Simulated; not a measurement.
# Computed properties of Cu

Cu:
```yaml
crystal:
  lattice:
    - [0.00000, 1.78833, 1.78833]
    - [1.78833, 0.00000, 1.78833]
    - [1.78833, 1.78833, 0.00000]
  atoms:
    - { symbol: Cu, position: [0.00000, 0.00000, 0.00000] }
```

Space group Fm-3m (No. 225), fcc (Cu type); conventional cell a = 3.5767 Å, b = 3.5767 Å, c = 3.5767 Å, α = 90.00°, β = 90.00°, γ = 90.00°.

Method: the unnamed program at the r²SCAN level (PAW). Structure relaxed to zero pressure with the same functional. Other levels are named where they apply.

### Cell and energy

- Volume per atom: 11.44 Å³
- Density: 9.22 g/cm³

### Electronic structure

* **Electronic character**: metallic (no gap)
* **Density of states at the Fermi level**: 0.29 states/eV per atom (mean over ±0.08 eV)

### Mechanics

* **Bulk modulus (Birch–Murnaghan fit)**: 163 GPa
* **Pressure derivative B′**: 5.1
* **Elastic constants (relaxed ions, GPa)**: C11 = 202, C12 = 144, C44 = 91.8
* **Mechanical stability**: stable (all eigenvalues of C positive)
* **Hill bulk and shear moduli**: 163 and 58.0 GPa
* **Young's modulus**: 156 GPa
* **Poisson's ratio**: 0.34
* **Debye temperature from the elastic constants**: 372 K

Measured values beside these (the calculation is for a static lattice, so differences also hold thermal and zero-point effects unless the basis says static lattice):

| quantity | measured | r²SCAN | basis and source |
|---|---|---|---|
| a (Å) | 3.595 | 3.577 | static lattice; 0 K; as given in Gábor I. Csonka, John P. Perdew, Adrienn Ruzsinszky et al., Physical Review B (2009), arXiv:0903.4037 |
| B₀ (GPa) | 144 | 163 | static lattice; 0 K; 0 K value with the zero-point phonon effect removed; as given in Daniel Mejia-Rodriguez, S. B. Trickey, Physical review. B. (2018), arXiv:1807.09216 |
| C11 (GPa) | 176 | 202 | 0 K or low temperature; 0 K; extrapolated to 0 K; zero-point effects included; as given in Cristiano Malica, Andrea Dal Corso, Journal of Physics Condensed Matter (2021), arXiv:2109.00459 |
| C12 (GPa) | 125 | 144 | 0 K or low temperature; 0 K; extrapolated to 0 K; zero-point effects included; as given in Cristiano Malica, Andrea Dal Corso, Journal of Physics Condensed Matter (2021), arXiv:2109.00459 |
| C44 (GPa) | 81.8 | 91.8 | 0 K or low temperature; 0 K; extrapolated to 0 K; zero-point effects included; as given in Cristiano Malica, Andrea Dal Corso, Journal of Physics Condensed Matter (2021), arXiv:2109.00459 |

Symmetry was held in the r²SCAN relaxation. No spin polarisation was allowed. As this level gives no gap, shear constants depend on the k-mesh and smearing (Fermi–Dirac, 0.1 eV here).

Potentials: the later of the program's two PAW sets.
